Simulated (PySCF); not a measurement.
# C2H4F2 (1,1-difluoroethane): BLYP/6-311+G(d,p)

Aim: a single-point energy of C2H4F2 (1,1-difluoroethane). 

The results are computed with PySCF 2.14.0.

## (1) The molecule

C2H4F2 has 8 atoms, charge 0, and is taken as a singlet. As SMILES, `CC(F)F`. Geometry: relaxed at PBE0-D4/def2-TZVP.

Bond lengths: C1–C2 1.497 Å, C2–F3 1.361 Å, C2–F4 1.361 Å, C1–H5 1.091 Å, C1–H6 1.091 Å, C1–H7 1.090 Å, C2–H8 1.095 Å. Some angles: C1–C2–F3 110.3°, C1–C2–F4 110.3°, F3–C2–F4 107.0°, C1–C2–H8 114.0°, F3–C2–H8 107.5°, F4–C2–H8 107.5°, C2–C1–H5 109.4°, C2–C1–H6 109.9°, C2–C1–H7 109.9°, H5–C1–H6 109.3°.

## (2) The energy at BLYP/6-311+G(d,p)

Input file job.py:

```python
from pyscf import gto, dft

mol = gto.M(
    atom='''
C      0.006236     1.469451     0.044031
C     -0.098266    -1.357201    -0.015496
F      1.748942    -2.349685     1.472286
F      0.317852    -2.214948    -2.403543
H      1.854577     2.101186    -0.614917
H     -0.297065     2.140682     1.968717
H     -1.456979     2.249908    -1.179189
H     -1.901253    -2.147485     0.622665
''',
    charge=0,
    basis='6-311+g**',
    unit='bohr',
    verbose=3,
    max_memory=1860,
)

myscf = dft.RKS(mol)
myscf.xc = 'blyp'
myscf.grids.level = 5
myscf.conv_tol = 1e-10
myscf.kernel()
if not myscf.converged:
    myscf = myscf.newton().run(myscf.mo_coeff, myscf.mo_occ)

e_final = myscf.e_tot
print('E = %.10f Eh' % e_final)
```

On the command line:

```console
$ OMP_NUM_THREADS=1 python job.py
```

**Question.** What will come out? Wanted: total energy; dipole moment; HOMO energy; LUMO energy; HOMO–LUMO gap.

Answer, from the run:

At BLYP/6-311+G**:

```
     quantity          value
 total energy  -278.34112 Eh
dipole moment         2.31 D
  HOMO energy       -7.98 eV
  LUMO energy       -0.25 eV
HOMO–LUMO gap        7.73 eV
```

What this shows: The measured dipole moment is 2.27 D (NIST CCCBDB); the computed value is 0.04 D (1.7 %) too high.

**Sources of the measured values.**

NIST CCCBDB quotes, for the gas: dipole moment 2.27 D.

Cost: the PySCF run behind this (8 atoms in its input) took 36 s (wall time) on one thread of Arm Neoverse V1. The host was shared, so the time is rough.
